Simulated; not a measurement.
# The carbon atom (triplet): density functionals in def2-TZVPD, part 2 of 2

Gaussian basis; def2-TZVPD, all electrons in the functionals, frozen cores in the correlation of double hybrids and RPA.

### Step 11. r2SCAN0 (unrestricted)

Input file in.yaml:

```yaml
crystal:
  periodic: [false, false, false]
  atoms:
    - {symbol: C, position_ang: [0.000000, 0.000000, 0.000000]}
basis:
  gaussian: {orbitals: def2-TZVPD}
magnetization: {spin_polarized: true, initial_magnetization: 2}
hamiltonian: {xc: {name: r2SCAN0}}
```

Run with:

```
> dft run in.yaml --threads 1 --pin off --events-out ev --progress --plain --max-ram 2393MiB
```

Output:

```text
Functional definition: r2SCAN0
  name "r2SCAN0"
  cite "Bursch, Neugebauer, Ehlert & Grimme, J. Chem. Phys. 156, 134105 (2022) doi:10.1063/5.0086040"
  cite "Furness, Kaplan, Ning, Perdew & Sun, J. Phys. Chem. Lett. 11, 8208 (2020) doi:10.1021/acs.jpclett.0c02405"
  cite "Furness, Kaplan, Ning, Perdew & Sun, J. Phys. Chem. Lett. 11, 9248 (2020) doi:10.1021/acs.jpclett.0c03077"
  parent r2scan
  parameter a = 0.25
  parameter k0 = 0.174
  parameter k1 = 0.065
  parameter a1 = 4.9479
  exchange = (1 - a)*r2scan_x(k0 = k0, k1 = k1, a1 = a1) + a*exact_x
  correlation = r2scan_c
174 factors; their error is unknown
mean field evaluation 1: about -1029.3958 eV, gradient 5.1e0 eV
mean field evaluation 2: about -1029.5113 eV, gradient 1.1e0 eV
mean field evaluation 4: about -1029.5193 eV, gradient 2.3e-2 eV
mean field evaluation 8: about -1029.5190 eV, gradient 1.2e-3 eV
mean field -1029.51897719 eV, -37.8341245787 hartree, gradient 1.6e-5 eV, S^2 2.006976; 0 other end points of the search recorded, 0 dependent functions left out
reference -1029.51898398 eV, -37.8341248281 hartree; 4, 2 occupied and 33, 35 virtual orbitals, 174 factors
Total energy: -1029.51898398 eV, -37.8341248281 hartree
```

Wall time 0.57 s (1 thread of Arm Neoverse V1, shared host).

From the report: ⟨S²⟩ of the determinant 2.007 (pure triplet: 2.00).

### Step 12. BHLYP (unrestricted)

in.yaml, as its differences from that of step 11:

```diff
@@ -7,2 +7,2 @@
 magnetization: {spin_polarized: true, initial_magnetization: 2}
-hamiltonian: {xc: {name: r2SCAN0}}
+hamiltonian: {xc: {name: BHLYP}}
```

The command is unchanged.

Output:

```text
Functional definition: BHLYP
  name "BHLYP"
  cite "Becke, J. Chem. Phys. 98, 1372 (1993) doi:10.1063/1.464304"
  cite "Becke, Phys. Rev. A 38, 3098 (1988) doi:10.1103/PhysRevA.38.3098"
  cite "Lee, Yang & Parr, Phys. Rev. B 37, 785 (1988) doi:10.1103/PhysRevB.37.785"
  parameter a = 0.5
  exchange = (1 - a)*b88_x + a*exact_x
  correlation = lyp_c
229 factors; their error is unknown
mean field evaluation 1: about -1029.7808 eV, gradient 4.4e0 eV
mean field evaluation 2: about -1029.8814 eV, gradient 8.4e-1 eV
mean field evaluation 4: about -1029.8868 eV, gradient 1.5e-2 eV
mean field evaluation 8: about -1029.8906 eV, gradient 1.0e-3 eV
mean field -1029.89057653 eV, -37.8477806027 hartree, gradient 4.9e-6 eV, S^2 2.005116; 0 other end points of the search recorded, 0 dependent functions left out
reference -1029.89068246 eV, -37.8477844954 hartree; 4, 2 occupied and 33, 35 virtual orbitals, 229 factors
Total energy: -1029.89068246 eV, -37.8477844954 hartree
```

Run time: 0.27 s. Hardware: 1 thread of Arm Neoverse V1, shared host.

From the report: ⟨S²⟩ of the determinant 2.005 (pure triplet: 2.00).

### Step 13. CAM-B3LYP (unrestricted)

in.yaml, as its differences from that of step 12:

```diff
@@ -7,2 +7,2 @@
 magnetization: {spin_polarized: true, initial_magnetization: 2}
-hamiltonian: {xc: {name: BHLYP}}
+hamiltonian: {xc: {name: CAM-B3LYP}}
```

Same command.

Output (excerpt; [...] marks lines left out):

```text
Functional definition: CAM-B3LYP
  name "CAM-B3LYP"
  cite "Yanai, Tew & Handy, Chem. Phys. Lett. 393, 51 (2004) doi:10.1016/j.cplett.2004.06.011"
  cite "Iikura, Tsuneda, Yanai & Hirao, J. Chem. Phys. 115, 3540 (2001) doi:10.1063/1.1383587"
  cite "Becke, Phys. Rev. A 38, 3098 (1988) doi:10.1103/PhysRevA.38.3098"
  cite "Lee, Yang & Parr, Phys. Rev. B 37, 785 (1988) doi:10.1103/PhysRevB.37.785"
  cite "Vosko, Wilk & Nusair, Can. J. Phys. 58, 1200 (1980) doi:10.1139/p80-159"
[...]
  # Exact exchange under (alpha + beta erf(omega r))/r, Becke's under what is left of 1/r.
[...]
174 factors; their error is unknown
56 factors; integrals over basis functions are off by at most 1.6e-4 eV
[...]
mean field -1029.59937297 eV, -37.8370790689 hartree, gradient 4.0e-6 eV, S^2 2.003687; 0 other end points of the search recorded, 0 dependent functions left out
reference -1029.59945069 eV, -37.8370819255 hartree; 4, 2 occupied and 33, 35 virtual orbitals, 174 factors
Total energy: -1029.59945069 eV, -37.8370819255 hartree
```

Run time: 0.3 s. Hardware: 1 thread of Arm Neoverse V1, shared host.

From the report: ⟨S²⟩ of the determinant 2.004 (pure triplet: 2.00).

### Step 14. wB97X-V (unrestricted)

in.yaml, as its differences from that of step 13:

```diff
@@ -7,2 +7,2 @@
 magnetization: {spin_polarized: true, initial_magnetization: 2}
-hamiltonian: {xc: {name: CAM-B3LYP}}
+hamiltonian: {xc: {name: wB97X-V}}
```

The command is unchanged.

Output (excerpt; [...] marks lines left out):

```text
Functional definition: wB97X-V
  name "wB97X-V"
  cite "Mardirossian & Head-Gordon, Phys. Chem. Chem. Phys. 16, 9904 (2014) doi:10.1039/C3CP54374A"
  cite "Becke, J. Chem. Phys. 107, 8554 (1997) doi:10.1063/1.475007"
  cite "Vydrov & Van Voorhis, J. Chem. Phys. 133, 244103 (2010) doi:10.1063/1.3521275"
[...]
      + integral(e_c_pw_opposite_spin*poly(b97_u_opposite, cos0, cos1)) + vv10(b, c)
174 factors; their error is unknown
47 factors; integrals over basis functions are off by at most 8.1e-5 eV
[...]
mean field -1029.85980697 eV, -37.8466498419 hartree, gradient 9.4e-6 eV, S^2 2.003482; 0 other end points of the search recorded, 0 dependent functions left out
reference -1029.85980732 eV, -37.8466498551 hartree; 4, 2 occupied and 33, 35 virtual orbitals, 174 factors
Total energy: -1029.85980732 eV, -37.8466498551 hartree
```

Run time: 0.6 s. Hardware: 1 thread of Arm Neoverse V1, shared host.

From the report: ⟨S²⟩ of the determinant 2.003 (pure triplet: 2.00).

### Step 15. wB97M-V (unrestricted)

in.yaml, as its differences from that of step 14:

```diff
@@ -7,2 +7,3 @@
 magnetization: {spin_polarized: true, initial_magnetization: 2}
-hamiltonian: {xc: {name: wB97X-V}}
+hamiltonian: {xc: {name: wB97M-V}}
+output: {orbitals: {seedname: orbitals}}
```

Launched as before.

Output (excerpt; [...] marks lines left out):

```text
Functional definition: wB97M-V
  name "wB97M-V"
  cite "Mardirossian & Head-Gordon, J. Chem. Phys. 144, 214110 (2016) doi:10.1063/1.4952647"
  cite "Becke, J. Chem. Phys. 107, 8554 (1997) doi:10.1063/1.475007"
  cite "Vydrov & Van Voorhis, J. Chem. Phys. 133, 244103 (2010) doi:10.1063/1.3521275"
  # Of w^i u^j: cxij and so on, Table III.
[...]
  gx(w, u) = 1 - cx + cx01*u + cx10*w
  gss(w, u) = css00 + css04*u^4 + css10*w + css20*w^2 + css43*w^4*u^3
  gos(w, u) = cos00 + cos10*w + (cos20 + cos21*u)*w^2 + (cos60 + cos61*u)*w^6
[...]
      + integral(e_c_pw_mod_opposite_spin*gos(b97_w_opposite, b97_u_opposite)) + vv10(b, c)
174 factors; their error is unknown
47 factors; integrals over basis functions are off by at most 8.1e-5 eV
[...]
mean field -1029.85386942 eV, -37.8464316413 hartree, gradient 7.5e-5 eV, S^2 2.002253; 0 other end points of the search recorded, 0 dependent functions left out
reference -1029.85389482 eV, -37.8464325744 hartree; 4, 2 occupied and 33, 35 virtual orbitals, 174 factors
Total energy: -1029.85389482 eV, -37.8464325744 hartree
```

Run time: 0.63 s. Hardware: 1 thread of Arm Neoverse V1, shared host.

From the report: ⟨S²⟩ of the determinant 2.002 (pure triplet: 2.00).

### Step 16. HSE06 (unrestricted)

in.yaml, as its differences from that of step 15:

```diff
@@ -7,3 +7,2 @@
 magnetization: {spin_polarized: true, initial_magnetization: 2}
-hamiltonian: {xc: {name: wB97M-V}}
-output: {orbitals: {seedname: orbitals}}
+hamiltonian: {xc: {name: HSE06}}
```

Same command.

Output (excerpt; [...] marks lines left out):

```text
Functional definition: HSE06
  name "HSE06"
  cite "Heyd, Scuseria & Ernzerhof, J. Chem. Phys. 118, 8207 (2003) doi:10.1063/1.1564060"
  cite "Krukau, Vydrov, Izmaylov & Scuseria, J. Chem. Phys. 125, 224106 (2006) doi:10.1063/1.2404663"
  cite "Heyd & Scuseria, J. Chem. Phys. 120, 7274 (2004) doi:10.1063/1.1668634"
  cite "Ernzerhof & Perdew, J. Chem. Phys. 109, 3313 (1998) doi:10.1063/1.476928"
  cite "Perdew, Burke & Ernzerhof, Phys. Rev. Lett. 77, 3865 (1996) doi:10.1103/PhysRevLett.77.3865"
  parent pbe
[...]
  # The whole range is PBE's own exchange, as in plane waves. The composition of these papers is wPBEh.
[...]
174 factors; their error is unknown
15 factors; integrals over basis functions are off by at most 1.4e-4 eV
[...]
mean field -1028.67343120 eV, -37.8030513368 hartree, gradient 5.0e-5 eV, S^2 2.003862; 0 other end points of the search recorded, 0 dependent functions left out
reference -1028.67345808 eV, -37.8030523245 hartree; 4, 2 occupied and 33, 35 virtual orbitals, 174 factors
Total energy: -1028.67345808 eV, -37.8030523245 hartree
```

Wall time 0.33 s (1 thread of Arm Neoverse V1, shared host).

From the report: ⟨S²⟩ of the determinant 2.004 (pure triplet: 2.00).

### Step 17. B2PLYP (unrestricted)

in.yaml, as its differences from that of step 16:

```diff
@@ -7,2 +7,3 @@
 magnetization: {spin_polarized: true, initial_magnetization: 2}
-hamiltonian: {xc: {name: HSE06}}
+hamiltonian: {xc: {name: B2PLYP}}
+correlation: {electrons: outside_noble_gas}
```

Same command.

Output (excerpt; [...] marks lines left out):

```text
Functional definition: B2PLYP
  name "B2PLYP"
  cite "Grimme, J. Chem. Phys. 124, 034108 (2006) doi:10.1063/1.2148954"
  cite "Becke, Phys. Rev. A 38, 3098 (1988) doi:10.1103/PhysRevA.38.3098"
  cite "Lee, Yang & Parr, Phys. Rev. B 37, 785 (1988) doi:10.1103/PhysRevB.37.785"
[...]
223 factors; integrals over basis functions are off by at most 1.3e-4 eV
[...]
mean field -1028.72607615 eV, -37.8049860028 hartree, gradient 2.5e-6 eV, S^2 2.005843; 0 other end points of the search recorded, 0 dependent functions left out
1 core orbitals not correlated: weight in the atoms' cores, before any rotation towards them, 1.000 or more for the frozen orbitals, at most 0.000 for the correlated occupied ones
reference -1028.72617589 eV, -37.8049896685 hartree; 3, 1 occupied and 33, 35 virtual orbitals, 223 factors
second order -2.23454854 eV of doubles, -0.00000000 eV of singles
Total energy: -1029.32950400 eV, -37.8271615674 hartree
```

Wall time 0.33 s (1 thread of Arm Neoverse V1, shared host).

From the report: ⟨S²⟩ of the determinant 2.006 (pure triplet: 2.00).

### Step 18. PBE-QIDH (unrestricted)

in.yaml, as its differences from that of step 17:

```diff
@@ -7,3 +7,3 @@
 magnetization: {spin_polarized: true, initial_magnetization: 2}
-hamiltonian: {xc: {name: B2PLYP}}
+hamiltonian: {xc: {name: PBE-QIDH}}
 correlation: {electrons: outside_noble_gas}
```

Launched as before.

Output (excerpt; [...] marks lines left out):

```text
Functional definition: PBE-QIDH
  name "PBE-QIDH"
  cite "Brémond, Sancho-García, Pérez-Jiménez & Adamo, J. Chem. Phys. 141, 031101 (2014) doi:10.1063/1.4890314"
  cite "Perdew, Burke & Ernzerhof, Phys. Rev. Lett. 77, 3865 (1996) doi:10.1103/PhysRevLett.77.3865"
[...]
223 factors; integrals over basis functions are off by at most 1.3e-4 eV
[...]
mean field -1027.92096618 eV, -37.7753987572 hartree, gradient 6.5e-6 eV, S^2 2.006567; 0 other end points of the search recorded, 0 dependent functions left out
1 core orbitals not correlated: weight in the atoms' cores, before any rotation towards them, 1.000 or more for the frozen orbitals, at most 0.000 for the correlated occupied ones
reference -1027.92097401 eV, -37.7753990451 hartree; 3, 1 occupied and 33, 35 virtual orbitals, 223 factors
second order -2.06075864 eV of doubles, -0.00000000 eV of singles
Total energy: -1028.60789356 eV, -37.8006428728 hartree
```

It took 0.27 s on 1 thread of Arm Neoverse V1, shared host.

From the report: ⟨S²⟩ of the determinant 2.007 (pure triplet: 2.00).

### Step 19. RPA-PBE

Input file in.yaml:

```yaml
crystal:
  periodic: [false, false, false]
  atoms:
    - {symbol: C, position_ang: [0.000000, 0.000000, 0.000000]}
basis:
  gaussian: {orbitals: def2-TZVPD}
magnetization: {spin_polarized: true, initial_magnetization: 2}
hamiltonian: {xc: {name: PBE}}
correlation: {method: rpa, electrons: outside_noble_gas}
```

Launched as before.

Output (excerpt; [...] marks lines left out):

```text
Functional definition: PBE
  name "PBE"
  cite "Perdew, Burke & Ernzerhof, Phys. Rev. Lett. 77, 3865 (1996) doi:10.1103/PhysRevLett.77.3865"
  parent pbe
[...]
223 factors; integrals over basis functions are off by at most 1.3e-4 eV
[...]
mean field -1028.48288929 eV, -37.7960490507 hartree, gradient 2.3e-7 eV, S^2 2.002964; 5 other end points of the search recorded, 0 dependent functions left out
1 core orbitals not correlated: weight in the atoms' cores, before any rotation towards them, 1.000 or more for the frozen orbitals, at most 0.000 for the correlated occupied ones
reference -1025.54728169 eV, -37.6881674613 hartree; 3, 1 occupied and 33, 35 virtual orbitals, 223 factors
Total energy: -1030.07854199 eV, -37.8546882058 hartree
```

It took 0.63 s on 1 thread of Arm Neoverse V1, shared host.

From the report: ⟨S²⟩ of the determinant 2.003 (pure triplet: 2.00).

### Step 20. Side by side

```csv
functional,energy (eV),⟨S²⟩,time
SPW92,-1019.4934,2.003,0.21 s
PBE,-1028.4829,2.003,0.39 s
BLYP,-1029.8594,2.003,0.45 s
revPBE,-1029.8335,2.003,0.42 s
r2SCAN,-1029.4882,2.007,1.1 s
B97M-V,-1030.1916,2.005,0.96 s
PBE0,-1028.7382,2.004,0.21 s
B3LYP,-1030.2104,2.004,0.27 s
r2SCANh,-1029.4999,2.007,0.6 s
r2SCAN0,-1029.5190,2.007,0.57 s
BHLYP,-1029.8907,2.005,0.27 s
CAM-B3LYP,-1029.5995,2.004,0.3 s
wB97X-V,-1029.8598,2.003,0.6 s
wB97M-V,-1029.8539,2.002,0.63 s
HSE06,-1028.6735,2.004,0.33 s
B2PLYP,-1029.3295,2.006,0.33 s
PBE-QIDH,-1028.6079,2.007,0.27 s
RPA-PBE,-1030.0785,2.003,0.63 s
```

Orbital levels of the runs that wrote orbitals: PBE HOMO -6.06, LUMO -5.54 eV; PBE0 HOMO -7.63, LUMO -4.00 eV; wB97M-V HOMO -9.80, LUMO -1.62 eV.

### Step 21. Outcome

What follows sums up all 2 parts.

| quantity | value |
| --- | --- |
| spread of total energies | 10.7 eV |
| quickest, slowest | SPW92 0.21 s, r2SCAN 1.1 s |

Total energies of different functionals can't be ranked; only differences within one functional count. These atomic energies are the zero for atomisation energies at the same level.
